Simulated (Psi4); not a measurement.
**C4H6 (Bicyclo[1.1.0]butane): M06-L/cc-pVDZ**

Aim: the vertical ionisation energy of C4H6 (Bicyclo[1.1.0]butane) at M06-L/cc-pVDZ, from 2 runs. 

Program for the calculation: Psi4 1.11.

1 further run of the same task is left out (set aside as unsound or not needed).

**The experiment to reproduce.**

From NIST CCCBDB, for the gas: dipole moment 0.68 D.

The runs below are set against these values where they give the same quantity.

## 1. The system as given

The species is C4H6 (10 atoms), meant as a singlet with charge 0. SMILES: `C1C2CC12`. Geometry: relaxed at PBE0-D4/def2-TZVP.

Bond lengths: C1–C2 1.489 Å, C2–C3 1.489 Å, C1–C4 1.489 Å, C2–C4 1.478 Å, C3–C4 1.489 Å, C1–H5 1.086 Å, C1–H6 1.091 Å, C2–H7 1.078 Å, C3–H8 1.091 Å, C3–H9 1.086 Å, C4–H10 1.078 Å. Some angles: C1–C2–C3 98.3°, C1–C2–C4 60.3°, C3–C2–C4 60.3°, C2–C1–C4 59.5°, C2–C3–C4 59.5°, C1–C4–C2 60.3°, C1–C4–C3 98.3°, C2–C4–C3 60.3°, C1–C2–H7 130.1°, C3–C2–H7 130.1°.

## 2. Energy and gradient at M06-L/cc-pVDZ

Input file job.py:

```python
import psi4

psi4.set_memory('2200 MB')
psi4.set_num_threads(1)
psi4.set_output_file('run.log', False)

mol = psi4.geometry("""
0 1
C     -0.94554336     1.75033993    -0.95669275
C     -0.90721972    -1.04609569    -0.64211004
C      0.44280063    -1.16091545     1.82460616
C      1.44051933     0.42093649    -0.27845114
H     -1.09819544     2.46921064    -2.87295063
H     -1.88794978     2.90556730     0.46700802
H     -1.32430117    -2.52338909    -1.98024401
H     -0.39062529    -0.23417486     3.46660809
H      1.45881188    -2.89273606     2.24962447
H      3.21170293     0.31123789    -1.27739817
units bohr
symmetry c1
no_reorient
no_com
""")

psi4.set_options({
    'basis': 'cc-pVDZ',
    'puream': True,
    'e_convergence': 1e-09,
    'd_convergence': 1e-08,
    'scf_type': 'pk',
    'dft_radial_points': 99,
    'dft_spherical_points': 590,
})

result, w = psi4.gradient('m06-l', return_wfn=True)
print('gradient / Eh bohr^-1')
print(result.np.round(6))
print(f'energy = {w.energy():.10f} Eh')
for k, v in sorted(psi4.core.scalar_variables().items()):
    print(f'{k:45s} {v:18.10f}')
```

Launch:

```
$ python job.py
```

run.log, cut to the lines that bear on the results:

```text
[...]
  Running in c1 symmetry.
[...]
  Nuclear repulsion =  116.967317420389790
[...]
  Multiplicity = 1
[...]
  Nalpha       = 15
  Nbeta        = 15
[...]
    Number of basis functions: 86
[...]
   @RKS iter   1:  -155.56063814675707    2.51278e-01   9.38789e-03 ADIIS/DIIS
[...]
   @RKS iter  12:  -155.94908978752213   -6.25278e-13   1.00330e-09 DIIS
[...]
    Orbital Energies [Eh]
    ---------------------
    Doubly Occupied:
       1A    -10.068411     2A    -10.068357     3A    -10.067914
       4A    -10.067788     5A     -0.888349     6A     -0.650273
       7A     -0.538217     8A     -0.537493     9A     -0.478955
      10A     -0.395874    11A     -0.385994    12A     -0.328652
      13A     -0.291416    14A     -0.282067    15A     -0.217318
[...]
  @RKS Final Energy:  -155.94908978752213
   => Energetics <=
    Nuclear Repulsion Energy =            116.9673174203897901
    One-Electron Energy =                -439.5733576810808927
    Two-Electron Energy =                 190.6458599105045550
    DFT Exchange-Correlation Energy =     -23.9889094373355931
    Empirical Dispersion Energy =           0.0000000000000000
    VV10 Nonlocal Energy =                  0.0000000000000000
    Total Energy =                       -155.9490897875221265
[...]
 Multipole Moments:
 ------------------------------------------------------------------------------------
     Multipole            Electronic (a.u.)      Nuclear  (a.u.)        Total (a.u.)
 ------------------------------------------------------------------------------------
 L = 1.  Multiply by 2.5417464519 to convert [e a0] to [Debye]
 Dipole X            :         -0.0296473            0.1527844            0.1231371
 Dipole Y            :          0.0342905           -0.1786925           -0.1444020
 Dipole Z            :          0.0506236           -0.2632388           -0.2126153
 Magnitude           :                                                    0.2849911
[...]
  -Total Gradient:
     Atom            X                  Y                   Z
    ------   -----------------  -----------------  -----------------
       1       -0.001324702604     0.002373321878    -0.000996739333
       2        0.004309620568     0.000111859140    -0.002029066443
       3        0.000439591612    -0.001322382657     0.002530502286
       4       -0.001441428094    -0.003488918149    -0.002929153977
       5        0.000435472632    -0.001930163715     0.004912016264
       6        0.002573316559    -0.003264131948    -0.003433539092
       7        0.000819779584     0.004497418364     0.004297753878
       8        0.002033902094    -0.002131775997    -0.004513790003
       9       -0.002609657494     0.004452729888    -0.001186516208
      10       -0.005243407607     0.000710688128     0.003361331603
[...]
```

The script printed:

```text
gradient / Eh bohr^-1
[[-0.001325  0.002373 -0.000997]
 [ 0.00431   0.000112 -0.002029]
 [ 0.00044  -0.001322  0.002531]
 [-0.001441 -0.003489 -0.002929]
 [ 0.000435 -0.00193   0.004912]
 [ 0.002573 -0.003264 -0.003434]
 [ 0.00082   0.004497  0.004298]
 [ 0.002034 -0.002132 -0.004514]
 [-0.00261   0.004453 -0.001187]
 [-0.005243  0.000711  0.003361]]
energy = -155.9490897875 Eh
CURRENT ENERGY                                   -155.9490897875
CURRENT REFERENCE ENERGY                         -155.9490897875
DD SOLVATION ENERGY                                 0.0000000000
DFT FUNCTIONAL TOTAL ENERGY                      -155.9490897875
DFT TOTAL ENERGY                                 -155.9490897875
DFT VV10 ENERGY                                     0.0000000000
DFT XC ENERGY                                     -23.9889094373
GRID ELECTRONS ALPHA                               15.0000006957
GRID ELECTRONS BETA                                15.0000006957
GRID ELECTRONS TOTAL                               30.0000013914
NUCLEAR REPULSION ENERGY                          116.9673174204
ONE-ELECTRON ENERGY                              -439.5733576811
PCM POLARIZATION ENERGY                             0.0000000000
PE ENERGY                                           0.0000000000
SCF ITERATION ENERGY                             -155.9490897875
SCF ITERATIONS                                     12.0000000000
SCF TOTAL ENERGY                                 -155.9490897875
TWO-ELECTRON ENERGY                               190.6458599105
XC GRID RADIAL POINTS                              99.0000000000
XC GRID SPHERICAL POINTS                          590.0000000000
XC GRID TOTAL POINTS                           547775.0000000000
```

It took 71 s on 1 thread of Intel Xeon Platinum 8375C at 2.90GHz (Ice Lake), shared host; peak memory 1.5 GiB.

## 3. The doublet cation: the energy at UM06-L/cc-pVDZ

Input file job.py:

```python
import psi4

psi4.set_memory('2200 MB')
psi4.set_num_threads(1)
psi4.core.set_output_file('c4h6.out', False)

geom = psi4.geometry("""
1 2
C
C 1 1.489282
C 2 1.489277 1 98.33979
C 2 1.477562 3 60.26038 1 48.61164
H 1 1.086054 2 116.96331 4 106.90453
H 1 1.090876 5 114.49055 2 -146.17489
H 2 1.07762 4 129.71318 3 -119.37528
H 3 1.090878 2 119.06915 7 -132.74394
H 3 1.086054 8 114.49021 2 -145.41238
H 4 1.077629 2 129.72603 7 -0.00017
units angstrom
symmetry c1
""")

psi4.set_options({
    'basis': 'cc-pVDZ',
    'reference': 'uks',
    'puream': True,
    'e_convergence': 1e-09,
    'd_convergence': 1e-08,
    'scf_type': 'pk',
    'dft_radial_points': 99,
    'dft_spherical_points': 590,
    'maxiter': 100,
})

result, w = psi4.energy('m06-l', return_wfn=True)
print(f'm06-l energy: {result:.10f} Eh')
```

Launch:

```
$ python job.py
```

c4h6.out, cut to the lines that bear on the results:

```text
[...]
  Running in c1 symmetry.
[...]
  Nuclear repulsion =  116.967319342672866
[...]
  Multiplicity = 2
[...]
  Nalpha       = 15
  Nbeta        = 14
[...]
    Number of basis functions: 86
[...]
   @UKS iter   1:  -155.41712695496511    3.94789e-01   6.67455e-03 DIIS/ADIIS
[...]
   @UKS iter  13:  -155.60951080315377   -1.05160e-12   3.73125e-09 DIIS
[...]
   @S^2 Observed:                7.572527272E-01
[...]
    Orbital Energies [Eh]
    ---------------------
    Alpha Occupied:
       1A    -10.372719     2A    -10.372524     3A    -10.324299
       4A    -10.324288     5A     -1.184661     6A     -0.913165
       7A     -0.816763     8A     -0.807267     9A     -0.737075
      10A     -0.664614    11A     -0.646223    12A     -0.575350
      13A     -0.562142    14A     -0.549939    15A     -0.512782
    Alpha Virtual:
      16A     -0.202665    17A     -0.145467    18A     -0.107508
      19A     -0.097228    20A     -0.096341    21A     -0.088103
      22A     -0.063319    23A     -0.047115    24A     -0.003506
      25A      0.005699    26A      0.006115    27A      0.147409
[...]
  @UKS Final Energy:  -155.60951080315377
   => Energetics <=
    Nuclear Repulsion Energy =            116.9673193426728659
    One-Electron Energy =                -431.5512624837674593
    Two-Electron Energy =                 182.6414731877034683
    DFT Exchange-Correlation Energy =     -23.6670408497626354
    Empirical Dispersion Energy =           0.0000000000000000
    VV10 Nonlocal Energy =                  0.0000000000000000
    Total Energy =                       -155.6095108031537677
[...]
 Multipole Moments:
 ------------------------------------------------------------------------------------
     Multipole            Electronic (a.u.)      Nuclear  (a.u.)        Total (a.u.)
 ------------------------------------------------------------------------------------
 L = 1.  Multiply by 2.5417464519 to convert [e a0] to [Debye]
 Dipole X            :         -0.1628089            0.0590320           -0.1037769
 Dipole Y            :          0.1056741           -0.0382793            0.0673948
 Dipole Z            :          0.0913191           -0.0330786            0.0582405
 Magnitude           :                                                    0.1367613
[...]
```

On the terminal:

```text
m06-l energy: -155.6095108032 Eh
```

Wall time 90 s (1 thread of Intel Xeon Platinum 8375C at 2.90GHz (Ice Lake), shared host); peak memory 1.5 GiB.

## 4. Results

At M06-L/cc-pVDZ:

```
                                          quantity          value
                        singlet C4H6: total energy  -155.94909 Eh
                       singlet C4H6: dipole moment         0.72 D
                         singlet C4H6: HOMO energy       -5.91 eV
                         singlet C4H6: LUMO energy        1.92 eV
                       singlet C4H6: HOMO–LUMO gap        7.84 eV
            singlet C4H6: largest force on an atom     0.323 eV/Å
                      doublet cation: total energy  -155.60951 Eh
doublet cation: HOMO energy (highest over α and β)      -13.95 eV
 doublet cation: LUMO energy (lowest over α and β)      -12.52 eV
                              doublet cation: ⟨S²⟩          0.757
vertical ionisation energy (to the doublet cation)       9.240 eV
```

The vertical ionisation energy comes to 9.24 eV (892 kJ/mol). The largest force (singlet C4H6) is 0.32 eV/Å: the shape isn't a stationary point for this species at this level. The negative HOMO energy of the first species, 5.91 eV, lies 3.33 eV below that difference. At M06-L/cc-pVDZ: Experiment gives 0.68 D for the dipole moment (NIST CCCBDB), so the computed value is 0.04 D (7 %) too high.
